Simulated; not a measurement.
According to plane-wave PAW HSE06, SnO$_{2}$ in the rutile structure (P4_2/mnm) relaxes to a = 4.755 Å, c = 3.188 Å. Sn has 6 nearest neighbours from 2.06 Å (octahedral); O has 3 nearest neighbours from 2.06 Å (trigonal planar).

It is gapped at this level: 2.93 eV (direct). The valence maximum lies at Γ and the conduction minimum at Γ. Gap from HSE06 with spin–orbit coupling: 2.94 eV (at the special points and the edges found without it).

The bulk modulus is 203 GPa. Bader charges are Sn +2.63, O -1.31 e.

Measured, for comparison: a (Å) 4.737 [room temperature; as given in Zenji Hiroi, Progress in Solid State Chemistry (2015), arXiv:1503.02262] against 4.755; c (Å) 3.186 [room temperature; as given in Zenji Hiroi, Progress in Solid State Chemistry (2015), arXiv:1503.02262] against 3.188. The calculation is for a static lattice.

The HSE06 relaxation kept the symmetry of its start. The hybrid was solved on a coarse mesh, the path and, where they were found, the r²SCAN edge points; its band edges are the extreme levels among these. Scalar-relativistic: spin–orbit coupling is off unless named, which matters more the heavier the elements.

Potentials: the earlier of the program's two PAW sets. The files were generated under PBE; for other functionals the program regenerates the frozen cores, and for LDA and PBEsol the local potential too.
